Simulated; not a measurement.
# C₃H₃FO: a few dozen steps of dynamics

What does C₃H₃FO do in its first 10 fs with a Langevin thermostat, with the temperature set to 1500 K?

The runs use an electronic-structure code, Gaussian basis; PBE/def2-SVP.

### Step 1. Structure used throughout

An earlier PBE0-D4 in a triple-zeta def2 set relaxation fixed the geometry.

SMILES `OC1=C(F)C1`, 8 atoms, charge 0, spin multiplicity 1.

Atoms are counted from 1 here; the program's logs count them from 0.

Bond lengths: O1–C2 1.328 Å, O1–H6 0.964 Å, C2–C3 1.282 Å, C2–C5 1.509 Å, C3–F4 1.315 Å, C3–C5 1.484 Å, C5–H7 1.095 Å, C5–H8 1.095 Å. Angles: C2–O1–H6 109.2°, O1–C2–C3 156.9°, O1–C2–C5 139.4°, C3–C2–C5 63.6°, C2–C3–F4 150.8°, C2–C3–C5 65.6°, F4–C3–C5 143.5°, C2–C5–C3 50.7°, C2–C5–H7 119.3°, C2–C5–H8 119.3°, C3–C5–H7 120.3°, C3–C5–H8 120.3°, H7–C5–H8 113.3°.

### Step 2. Dynamics

Input file in.yaml:

```yaml
crystal:
  periodic: [false, false, false]
  atoms:
    - {symbol: O, position_ang: [-0.445694, 0.724130, 1.622820]}
    - {symbol: C, position_ang: [-0.148274, 0.281579, 0.406471]}
    - {symbol: C, position_ang: [-0.050474, 0.319450, -0.871503]}
    - {symbol: F, position_ang: [-0.214326, 0.942670, -2.017613]}
    - {symbol: C, position_ang: [0.432976, -0.942572, -0.257530]}
    - {symbol: H, position_ang: [-0.818363, 1.610310, 1.555350]}
    - {symbol: H, position_ang: [-0.170142, -1.853844, -0.321790]}
    - {symbol: H, position_ang: [1.506498, -1.138823, -0.172107]}
basis:
  gaussian: {orbitals: def2-SVP}
hamiltonian: {xc: {name: PBE}}
md: {timestep: 0.5 fs, n_steps: 20, ensemble: nvt_langevin, temperature: 1500, initial_velocities: maxwell_boltzmann, friction: 0.01, seed: 530}
```

Launch:

```
$ dft run in.yaml --threads 2 --pin off --events-out ev --progress --plain --max-ram 4352MiB
```

The program printed:

```text
Functional definition: PBE
  name "PBE"
  cite "Perdew, Burke & Ernzerhof, Phys. Rev. Lett. 77, 3865 (1996) doi:10.1103/PhysRevLett.77.3865"
  parent pbe
  parameter kappa = 0.804
  parameter beta = 0.06672455060314922
  exchange = pbe_x(kappa = kappa, mu = beta*pi^2/3)
  correlation = pbe_c(beta = beta)
939 factors; their error is unknown
mean field evaluation 1: about -7898.6099 eV, gradient 5.7e1 eV
mean field evaluation 2: about -7889.8116 eV, gradient 8.4e1 eV
mean field evaluation 4: about -7905.8742 eV, gradient 6.6e0 eV
mean field evaluation 8: about -7905.9821 eV, gradient 2.1e-1 eV
mean field evaluation 16: about -7905.9215 eV, gradient 1.6e-4 eV
mean field -7905.92151766 eV, -290.5372569481 hartree, gradient 1.1e-5 eV, S^2 0.000000; 0 other end points of the search recorded, 0 dependent functions left out
the calculation of the forces begins
reference -7905.92154047 eV, -290.5372577862 hartree; 19, 19 occupied and 66, 66 virtual orbitals, 939 factors
md step     0: t =     0.00 fs  T =  1312.5 K  F+E_penalty+E_count = -7905.92151766 eV  E_kin = 1.357230 eV  (29 SCF iters)
these checks for a lower state are left out or cut short: starts, cluster_reference, orbital_swaps, neighbouring_geometries, increment
939 factors; their error is unknown
mean field -7905.85819411 eV, -290.5349298503 hartree, gradient 1.1e-5 eV, S^2 0.000000; 0 other end points of the search recorded, 0 dependent functions left out
the calculation of the forces begins
reference -7905.85821686 eV, -290.5349306865 hartree; 19, 19 occupied and 66, 66 virtual orbitals, 939 factors
md step     1: t =     0.50 fs  T =  1238.2 K  F+E_penalty+E_count = -7905.85819411 eV  E_kin = 1.280381 eV  (31 SCF iters)
these checks for a lower state are left out or cut short: starts, cluster_reference, orbital_swaps, neighbouring_geometries, increment
939 factors; their error is unknown
mean field evaluation 32: about -7905.7557 eV, gradient 9.5e-6 eV
mean field -7905.75569656 eV, -290.5311631350 hartree, gradient 9.4e-6 eV, S^2 0.000000; 0 other end points of the search recorded, 0 dependent functions left out
the calculation of the forces begins
reference -7905.75571927 eV, -290.5311639695 hartree; 19, 19 occupied and 66, 66 virtual orbitals, 939 factors
md step     2: t =     1.00 fs  T =  1075.1 K  F+E_penalty+E_count = -7905.75569656 eV  E_kin = 1.111730 eV  (32 SCF iters)
these checks for a lower state are left out or cut short: starts, cluster_reference, orbital_swaps, neighbouring_geometries, increment
939 factors; their error is unknown
mean field -7905.64464139 eV, -290.5270819327 hartree, gradient 8.8e-6 eV, S^2 0.000000; 0 other end points of the search recorded, 0 dependent functions left out
the calculation of the forces begins
reference -7905.64466405 eV, -290.5270827656 hartree; 19, 19 occupied and 66, 66 virtual orbitals, 939 factors
md step     3: t =     1.50 fs  T =   881.2 K  F+E_penalty+E_count = -7905.64464139 eV  E_kin = 0.911273 eV  (32 SCF iters)
these checks for a lower state are left out or cut short: starts, cluster_reference, orbital_swaps, neighbouring_geometries, increment
939 factors; their error is unknown
mean field -7905.55103145 eV, -290.5236418308 hartree, gradient 8.8e-6 eV, S^2 0.000000; 0 other end points of the search recorded, 0 dependent functions left out
the calculation of the forces begins
reference -7905.55105408 eV, -290.5236426626 hartree; 19, 19 occupied and 66, 66 virtual orbitals, 939 factors
md step     4: t =     2.00 fs  T =   830.1 K  F+E_penalty+E_count = -7905.55103145 eV  E_kin = 0.858346 eV  (32 SCF iters)
these checks for a lower state are left out or cut short: starts, cluster_reference, orbital_swaps, neighbouring_geometries, increment
939 factors; their error is unknown
mean field -7905.48694271 eV, -290.5212866132 hartree, gradient 8.9e-6 eV, S^2 0.000000; 0 other end points of the search recorded, 0 dependent functions left out
the calculation of the forces begins
reference -7905.48696535 eV, -290.5212874449 hartree; 19, 19 occupied and 66, 66 virtual orbitals, 939 factors
md step     5: t =     2.50 fs  T =   703.2 K  F+E_penalty+E_count = -7905.48694271 eV  E_kin = 0.727190 eV  (32 SCF iters)
these checks for a lower state are left out or cut short: starts, cluster_reference, orbital_swaps, neighbouring_geometries, increment
939 factors; their error is unknown
mean field -7905.45558611 eV, -290.5201342792 hartree, gradient 9.2e-6 eV, S^2 0.000000; 0 other end points of the search recorded, 0 dependent functions left out
the calculation of the forces begins
reference -7905.45560875 eV, -290.5201351114 hartree; 19, 19 occupied and 66, 66 virtual orbitals, 939 factors
md step     6: t =     3.00 fs  T =   709.2 K  F+E_penalty+E_count = -7905.45558611 eV  E_kin = 0.733401 eV  (32 SCF iters)
these checks for a lower state are left out or cut short: starts, cluster_reference, orbital_swaps, neighbouring_geometries, increment
939 factors; their error is unknown
mean field evaluation 64: about -7905.4492 eV, gradient 3.2e-1 eV
mean field -7905.44949502 eV, -290.5199104358 hartree, gradient 9.4e-6 eV, S^2 0.000000; 0 other end points of the search recorded, 0 dependent functions left out
the calculation of the forces begins
reference -7905.44951768 eV, -290.5199112686 hartree; 19, 19 occupied and 66, 66 virtual orbitals, 939 factors
md step     7: t =     3.50 fs  T =   752.8 K  F+E_penalty+E_count = -7905.44949502 eV  E_kin = 0.778414 eV  (32 SCF iters)
these checks for a lower state are left out or cut short: starts, cluster_reference, orbital_swaps, neighbouring_geometries, increment
939 factors; their error is unknown
mean field -7905.44844297 eV, -290.5198717739 hartree, gradient 9.8e-6 eV, S^2 0.000000; 0 other end points of the search recorded, 0 dependent functions left out
the calculation of the forces begins
reference -7905.44846566 eV, -290.5198726077 hartree; 19, 19 occupied and 66, 66 virtual orbitals, 939 factors
md step     8: t =     4.00 fs  T =   758.1 K  F+E_penalty+E_count = -7905.44844297 eV  E_kin = 0.783948 eV  (32 SCF iters)
these checks for a lower state are left out or cut short: starts, cluster_reference, orbital_swaps, neighbouring_geometries, increment
939 factors; their error is unknown
mean field -7905.43230602 eV, -290.5192787517 hartree, gradient 1.0e-5 eV, S^2 0.000000; 0 other end points of the search recorded, 0 dependent functions left out
the calculation of the forces begins
reference -7905.43232875 eV, -290.5192795872 hartree; 19, 19 occupied and 66, 66 virtual orbitals, 939 factors
md step     9: t =     4.50 fs  T =   770.3 K  F+E_penalty+E_count = -7905.43230602 eV  E_kin = 0.796596 eV  (32 SCF iters)
these checks for a lower state are left out or cut short: starts, cluster_reference, orbital_swaps, neighbouring_geometries, increment
939 factors; their error is unknown
mean field -7905.39905830 eV, -290.5180569204 hartree, gradient 1.1e-5 eV, S^2 0.000000; 0 other end points of the search recorded, 0 dependent functions left out
the calculation of the forces begins
reference -7905.39908108 eV, -290.5180577579 hartree; 19, 19 occupied and 66, 66 virtual orbitals, 939 factors
md step    10: t =     5.00 fs  T =   723.0 K  F+E_penalty+E_count = -7905.39905830 eV  E_kin = 0.747624 eV  (33 SCF iters)
these checks for a lower state are left out or cut short: starts, cluster_reference, orbital_swaps, neighbouring_geometries, increment
939 factors; their error is unknown
mean field evaluation 96: about -7905.3572 eV, gradient 1.1e-5 eV
mean field -7905.35715795 eV, -290.5165171110 hartree, gradient 1.1e-5 eV, S^2 0.000000; 0 other end points of the search recorded, 0 dependent functions left out
the calculation of the forces begins
reference -7905.35718079 eV, -290.5165179506 hartree; 19, 19 occupied and 66, 66 virtual orbitals, 939 factors
md step    11: t =     5.50 fs  T =   719.5 K  F+E_penalty+E_count = -7905.35715795 eV  E_kin = 0.744034 eV  (31 SCF iters)
these checks for a lower state are left out or cut short: starts, cluster_reference, orbital_swaps, neighbouring_geometries, increment
939 factors; their error is unknown
mean field -7905.31601467 eV, -290.5150051236 hartree, gradient 1.1e-5 eV, S^2 0.000000; 0 other end points of the search recorded, 0 dependent functions left out
the calculation of the forces begins
reference -7905.31603758 eV, -290.5150059652 hartree; 19, 19 occupied and 66, 66 virtual orbitals, 939 factors
md step    12: t =     6.00 fs  T =   726.4 K  F+E_penalty+E_count = -7905.31601467 eV  E_kin = 0.751138 eV  (32 SCF iters)
these checks for a lower state are left out or cut short: starts, cluster_reference, orbital_swaps, neighbouring_geometries, increment
939 factors; their error is unknown
mean field -7905.27954388 eV, -290.5136648466 hartree, gradient 1.2e-5 eV, S^2 0.000000; 0 other end points of the search recorded, 0 dependent functions left out
the calculation of the forces begins
reference -7905.27956682 eV, -290.5136656898 hartree; 19, 19 occupied and 66, 66 virtual orbitals, 939 factors
md step    13: t =     6.50 fs  T =   726.9 K  F+E_penalty+E_count = -7905.27954388 eV  E_kin = 0.751707 eV  (33 SCF iters)
these checks for a lower state are left out or cut short: starts, cluster_reference, orbital_swaps, neighbouring_geometries, increment
939 factors; their error is unknown
mean field -7905.25123405 eV, -290.5126244796 hartree, gradient 1.2e-5 eV, S^2 0.000000; 0 other end points of the search recorded, 0 dependent functions left out
the calculation of the forces begins
reference -7905.25125701 eV, -290.5126253235 hartree; 19, 19 occupied and 66, 66 virtual orbitals, 939 factors
md step    14: t =     7.00 fs  T =   651.1 K  F+E_penalty+E_count = -7905.25123405 eV  E_kin = 0.673243 eV  (33 SCF iters)
these checks for a lower state are left out or cut short: starts, cluster_reference, orbital_swaps, neighbouring_geometries, increment
939 factors; their error is unknown
mean field -7905.23472562 eV, -290.5120178059 hartree, gradient 1.3e-5 eV, S^2 0.000000; 0 other end points of the search recorded, 0 dependent functions left out
the calculation of the forces begins
reference -7905.23474856 eV, -290.5120186491 hartree; 19, 19 occupied and 66, 66 virtual orbitals, 939 factors
md step    15: t =     7.50 fs  T =   756.8 K  F+E_penalty+E_count = -7905.23472562 eV  E_kin = 0.782590 eV  (33 SCF iters)
these checks for a lower state are left out or cut short: starts, cluster_reference, orbital_swaps, neighbouring_geometries, increment
939 factors; their error is unknown
mean field evaluation 128: about -7905.2324 eV, gradient 1.9e-4 eV
mean field -7905.23241960 eV, -290.5119330612 hartree, gradient 1.4e-5 eV, S^2 0.000000; 0 other end points of the search recorded, 0 dependent functions left out
the calculation of the forces begins
reference -7905.23244248 eV, -290.5119339021 hartree; 19, 19 occupied and 66, 66 virtual orbitals, 939 factors
md step    16: t =     8.00 fs  T =   706.3 K  F+E_penalty+E_count = -7905.23241960 eV  E_kin = 0.730333 eV  (33 SCF iters)
these checks for a lower state are left out or cut short: starts, cluster_reference, orbital_swaps, neighbouring_geometries, increment
939 factors; their error is unknown
mean field -7905.24142237 eV, -290.5122639070 hartree, gradient 1.4e-5 eV, S^2 0.000000; 0 other end points of the search recorded, 0 dependent functions left out
the calculation of the forces begins
reference -7905.24144517 eV, -290.5122647448 hartree; 19, 19 occupied and 66, 66 virtual orbitals, 939 factors
md step    17: t =     8.50 fs  T =   738.1 K  F+E_penalty+E_count = -7905.24142237 eV  E_kin = 0.763209 eV  (33 SCF iters)
these checks for a lower state are left out or cut short: starts, cluster_reference, orbital_swaps, neighbouring_geometries, increment
939 factors; their error is unknown
mean field -7905.25085891 eV, -290.5126106933 hartree, gradient 1.5e-5 eV, S^2 0.000000; 0 other end points of the search recorded, 0 dependent functions left out
the calculation of the forces begins
reference -7905.25088161 eV, -290.5126115277 hartree; 19, 19 occupied and 66, 66 virtual orbitals, 939 factors
939 factors; their error is unknown
mean field evaluation 160: about -7905.3102 eV, gradient 2.1e-1 eV
mean field -7905.25085891 eV, -290.5126106933 hartree, gradient 1.8e-5 eV, S^2 0.000000; 1 other end points of the search recorded, 0 dependent functions left out
the calculation of the forces begins
reference -7905.25088161 eV, -290.5126115277 hartree; 19, 19 occupied and 66, 66 virtual orbitals, 939 factors
md step    18: t =     9.00 fs  T =   734.2 K  F+E_penalty+E_count = -7905.25085891 eV  E_kin = 0.759185 eV  (51 SCF iters)
these checks for a lower state are left out or cut short: starts, cluster_reference, orbital_swaps, neighbouring_geometries, increment
939 factors; their error is unknown
mean field -7905.25923244 eV, -290.5129184151 hartree, gradient 1.5e-5 eV, S^2 0.000000; 0 other end points of the search recorded, 0 dependent functions left out
the calculation of the forces begins
reference -7905.25925507 eV, -290.5129192467 hartree; 19, 19 occupied and 66, 66 virtual orbitals, 939 factors
md step    19: t =     9.50 fs  T =   637.6 K  F+E_penalty+E_count = -7905.25923244 eV  E_kin = 0.659334 eV  (33 SCF iters)
these checks for a lower state are left out or cut short: starts, cluster_reference, orbital_swaps, neighbouring_geometries, increment
939 factors; their error is unknown
mean field -7905.27424625 eV, -290.5134701623 hartree, gradient 1.5e-5 eV, S^2 0.000000; 0 other end points of the search recorded, 0 dependent functions left out
the calculation of the forces begins
reference -7905.27426881 eV, -290.5134709914 hartree; 19, 19 occupied and 66, 66 virtual orbitals, 939 factors
939 factors; their error is unknown
mean field evaluation 192: about -7905.2742 eV, gradient 1.8e-5 eV
mean field -7905.27424625 eV, -290.5134701623 hartree, gradient 1.8e-5 eV, S^2 0.000000; 1 other end points of the search recorded, 0 dependent functions left out
the calculation of the forces begins
reference -7905.27426881 eV, -290.5134709914 hartree; 19, 19 occupied and 66, 66 virtual orbitals, 939 factors
md step    20: t =    10.00 fs  T =   626.6 K  F+E_penalty+E_count = -7905.27424625 eV  E_kin = 0.647917 eV  (51 SCF iters)
Total energy: -7905.27426881 eV, -290.5134709914 hartree
Atom 0 at    -0.575051     0.735664     1.619775 Å, force     0.512627     1.195711     0.298667 eV/Å
Atom 1 at    -0.068842     0.337356     0.457801 Å, force     0.018733    -2.306271    -3.624917 eV/Å
Atom 2 at    -0.080880     0.311498    -0.885835 Å, force     1.059833    -2.344226     6.379467 eV/Å
Atom 3 at    -0.228825     0.895793    -1.954126 Å, force    -0.853283     2.877577    -5.260710 eV/Å
Atom 4 at     0.509375    -0.945789    -0.373444 Å, force    -1.888496     0.138009     1.662955 eV/Å
Atom 5 at    -0.489894     1.709514     1.465885 Å, force    -0.504948    -0.163582     0.894851 eV/Å
Atom 6 at    -0.076264    -1.926265    -0.347297 Å, force     0.228212     0.769710    -0.252068 eV/Å
Atom 7 at     1.563974    -1.120660    -0.289654 Å, force     1.427323    -0.166928    -0.098246 eV/Å
Dipole moment:     0.008739     0.322881     0.039938 e Å
```

Wall time 25 s (2 threads of Intel Xeon Platinum 8259CL at 2.50GHz, shared host).

### Step 3. The trajectory

Step by step, with energies from the first frame:

```
time (fs)  T (K)  potential (meV)  C5–H7 (Å)
      0.0   1312              0.0      1.095
      0.5   1238             63.3      1.070
      1.0   1075            165.8      1.050
      1.5    881            276.9      1.036
      2.0    830            370.5      1.029
      2.5    703            434.6      1.031
      3.0    709            465.9      1.043
      3.5    753            472.0      1.064
      4.0    758            473.1      1.093
      4.5    770            489.2      1.125
      5.0    723            522.5      1.155
      5.5    720            564.4      1.180
      6.0    726            605.5      1.201
      6.5    727            642.0      1.217
      7.0    651            670.3      1.226
      7.5    757            686.8      1.227
      8.0    706            689.1      1.221
      8.5    738            680.1      1.206
      9.0    734            670.7      1.187
      9.5    638            662.3      1.165
     10.0    627            647.3      1.142
```

Positions (Å) and forces (eV/Å) at 10.0 fs:

```xyz
8

O    -0.575    0.736    1.620    0.513    1.196    0.299
C    -0.069    0.337    0.458    0.019   -2.306   -3.625
C    -0.081    0.311   -0.886    1.060   -2.344    6.379
F    -0.229    0.896   -1.954   -0.853    2.878   -5.261
C     0.509   -0.946   -0.373   -1.888    0.138    1.663
H    -0.490    1.710    1.466   -0.505   -0.164    0.895
H    -0.076   -1.926   -0.347    0.228    0.770   -0.252
H     1.564   -1.121   -0.290    1.427   -0.167   -0.098
```

### Step 4. Results

| quantity | value |
| --- | --- |
| length | 20 steps of 0.5 fs |
| temperature, first and last frame | 1312, 627 K |
| temperature, second half | mean 704 K, from 627 to 757 K |
| swing of the potential | 689 meV |
| range of C5–H7 | 1.029 to 1.227 Å |

What this shows: The first value differs from the one set because the log counts other degrees of freedom than the draw of velocities did. C5–H7 swings most, by 0.20 Å; no bond breaks. A run of 10 fs gives no averages.
